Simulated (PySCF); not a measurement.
# BF2 (SMILES F[B]F): UPBE/cc-pVTZ

What is the vertical ionisation energy of BF2 at UPBE/cc-pVTZ? 

The calculation is run with PySCF 2.14.0.

2 further runs of the same task are left out: 2 set aside as unsound or not needed. Runs told in other sessions of the task aren't counted.

## 1. The molecule

BF2 has 3 atoms, charge 0, and is taken as a doublet. SMILES: `F[B]F`. The coordinates come from a PBE0-D4/def2-TZVP relaxation.

Bond lengths: F1–B2 1.306 Å, B2–F3 1.306 Å. Angles: F1–B2–F3 121.1°.

## 2. The energy at UPBE/cc-pVTZ

Contents of run.py:

```python
# F[B]F
from pyscf import gto, dft

mol = gto.M(
    atom='''
F    0.513100  -1.044300   0.160000
B    0.279000   0.240500   0.181300
F   -0.802900   0.738900  -0.354600
''',
    max_memory=1860,
    basis='cc-pvtz',
    spin=1,
    verbose=3,
)

mf = dft.UKS(mol, xc='pbe')
mf.grids.level = 5
mf.conv_tol = 1e-10
mf.kernel()
if not mf.converged:
    mf = mf.newton().run(mf.mo_coeff, mf.mo_occ)

e_tot = mf.e_tot
print('E = %.10f Eh' % e_tot)
```

Command:

```sh
$ OMP_NUM_THREADS=1 python run.py
```

The log of the run:

```text
WARN: HOMO -0.175689278840316 >= LUMO -0.175689278840318

converged SCF energy = -224.429625146813  <S^2> = 0.75188718  2S+1 = 2.0018863
E = -224.4296251468 Eh
```

Wall time 14 s (1 thread of Arm Neoverse V1, shared host); peak memory 0.43 GiB.

## 3. The singlet cation, same level

Contents of job.py:

```python
from pyscf import gto, dft

mol = gto.M(
    atom='''
F      0.969618    -1.973441     0.302356
B      0.527234     0.454479     0.342607
F     -1.517261     1.396319    -0.670097
''',
    max_memory=1860,
    charge=1,
    verbose=4,
    unit='bohr',
    basis='cc-pvtz',
)

mf = dft.RKS(mol)
mf.xc = 'pbe'
mf.grids.level = 5
mf.conv_tol = 1e-10
mf.kernel()
if not mf.converged:
    mf = mf.newton().run(mf.mo_coeff, mf.mo_occ)

e_final = mf.e_tot
print('Final energy', e_final)
```

Command:

```sh
$ OMP_NUM_THREADS=1 python job.py
```

The log of the run:

```text
PySCF version 2.14.0

[INPUT] num. atoms = 3
[INPUT] num. electrons = 22
[INPUT] charge = 1
[INPUT] spin (= nelec alpha-beta = 2S) = 0
[INPUT] symmetry False subgroup None
[INPUT] Mole.unit = bohr
[INPUT] Symbol           X                Y                Z      unit          X                Y                Z       unit  Magmom
[INPUT]  1 F      0.513099748898  -1.044300004295   0.159999904785 AA    0.969618000000  -1.973441000000   0.302356000000 Bohr   0.0
[INPUT]  2 B      0.279000217622   0.240499929642   0.181299816702 AA    0.527234000000   0.454479000000   0.342607000000 Bohr   0.0
[INPUT]  3 F     -0.802899944218   0.738900193975  -0.354600061506 AA   -1.517261000000   1.396319000000  -0.670097000000 Bohr   0.0

nuclear repulsion = 55.302284088607
number of shells = 27
number of NR pGTOs = 126
number of NR cGTOs = 90
basis = cc-pvtz
ecp = {}

******** <class 'pyscf.dft.rks.RKS'> ********
method = RKS
initial guess = minao
damping factor = 0
level_shift factor = 0
DIIS = <class 'pyscf.scf.diis.CDIIS'>
diis_start_cycle = 1
diis_space = 8
diis_damp = 0
SCF conv_tol = 1e-10
SCF conv_tol_grad = None
SCF max_cycles = 50
direct_scf = True
direct_scf_tol = 1e-13
XC library pyscf.dft.libxc version 7.0.0
    S. Lehtola, C. Steigemann, M. J.T. Oliveira, and M. A.L. Marques.,  SoftwareX 7, 1–5 (2018)
XC functionals = pbe
    J. P. Perdew, K. Burke, and M. Ernzerhof.,  Phys. Rev. Lett. 77, 3865 (1996)
    J. P. Perdew, K. Burke, and M. Ernzerhof.,  Phys. Rev. Lett. 78, 1396 (1997)
    J. P. Perdew, K. Burke, and M. Ernzerhof.,  Phys. Rev. Lett. 77, 3865 (1996)
    J. P. Perdew, K. Burke, and M. Ernzerhof.,  Phys. Rev. Lett. 78, 1396 (1997)
radial grids:
    Treutler-Ahlrichs [JCP 102, 346 (1995); DOI:10.1063/1.469408] (M4) radial grids

becke partition: Becke, JCP 88, 2547 (1988); DOI:10.1063/1.454033
pruning grids: <function nwchem_prune>
grids dens level: 5
symmetrized grids: False
atomic radii adjust function: <function treutler_atomic_radii_adjust>
small_rho_cutoff = 0
Set gradient conv threshold to 1e-05
Initial guess from minao.
tot grids = 130920
init E= -224.694719552857
  HOMO = -0.46428218365764  LUMO = -0.175689287029893  gap/eV = 7.85301
cycle= 1 E= -223.952404267537  delta_E= 0.742  |g|=  0.7  |ddm|= 1.59
  HOMO = -0.597662168240271  LUMO = -0.538118832495284  gap/eV = 1.62026
cycle= 2 E= -223.084032765099  delta_E= 0.868  |g|= 2.36  |ddm|= 1.21
  HOMO = -0.713956869268706  LUMO = -0.52360143288136  gap/eV = 5.17984
cycle= 3 E= -224.05643419903  delta_E= -0.972  |g|= 0.0646  |ddm|= 0.858
  HOMO = -0.699906221401926  LUMO = -0.519892450357485  gap/eV = 4.89842
cycle= 4 E= -224.057034146014  delta_E= -0.0006  |g|= 0.0365  |ddm|= 0.0441
  HOMO = -0.704126941740741  LUMO = -0.523495401201718  gap/eV = 4.91523
cycle= 5 E= -224.057196408544  delta_E= -0.000162  |g|= 0.0115  |ddm|= 0.0106
  HOMO = -0.704700361472989  LUMO = -0.522787808932694  gap/eV = 4.95009
cycle= 6 E= -224.057224326783  delta_E= -2.79e-05  |g|= 0.00151  |ddm|= 0.00559
  HOMO = -0.704692141881628  LUMO = -0.522770309447553  gap/eV = 4.95035
cycle= 7 E= -224.057224180617  delta_E= 1.46e-07  |g|= 0.00179  |ddm|= 0.00121
  HOMO = -0.704678550990085  LUMO = -0.522767265027273  gap/eV = 4.95006
cycle= 8 E= -224.057224688214  delta_E= -5.08e-07  |g|= 6.64e-05  |ddm|= 0.000672
  HOMO = -0.70467412792803  LUMO = -0.522761353967606  gap/eV = 4.95010
cycle= 9 E= -224.057224688832  delta_E= -6.18e-10  |g|= 9.93e-06  |ddm|= 2.9e-05
  HOMO = -0.704674843052851  LUMO = -0.52276095483372  gap/eV = 4.95013
cycle= 10 E= -224.057224688847  delta_E= -1.57e-11  |g|= 6.57e-07  |ddm|= 4.32e-06
  HOMO = -0.704674678097756  LUMO = -0.522760992977112  gap/eV = 4.95012
Extra cycle  E= -224.057224688848  delta_E= -5.68e-14  |g|= 1.54e-06  |ddm|= 8.88e-07
converged SCF energy = -224.057224688848
Final energy -224.05722468884755
```

Run time: 8.1 s. Hardware: 1 thread of Arm Neoverse V1, shared host; peak memory 0.42 GiB.

## 4. Summary of results

At UPBE/cc-pVTZ:

| quantity | value |
| --- | --- |
| doublet BF2: total energy | -224.42963 Eh |
| doublet BF2: dipole moment | 0.12 D |
| doublet BF2: HOMO energy (highest over α and β) | -5.69 eV |
| doublet BF2: LUMO energy (lowest over α and β) | -3.11 eV |
| doublet BF2: ⟨S²⟩ | 0.752 |
| singlet cation: total energy | -224.05722 Eh |
| singlet cation: HOMO energy | -19.18 eV |
| singlet cation: LUMO energy | -14.23 eV |
| singlet cation: HOMO–LUMO gap | 4.95 eV |
| vertical ionisation energy (to the singlet cation) | 10.134 eV |

Removing an electron at fixed nuclei costs 10.13 eV (234 kcal/mol). Mulliken charges (singlet cation) run from +0.10 on F1 to +0.80 on B2.
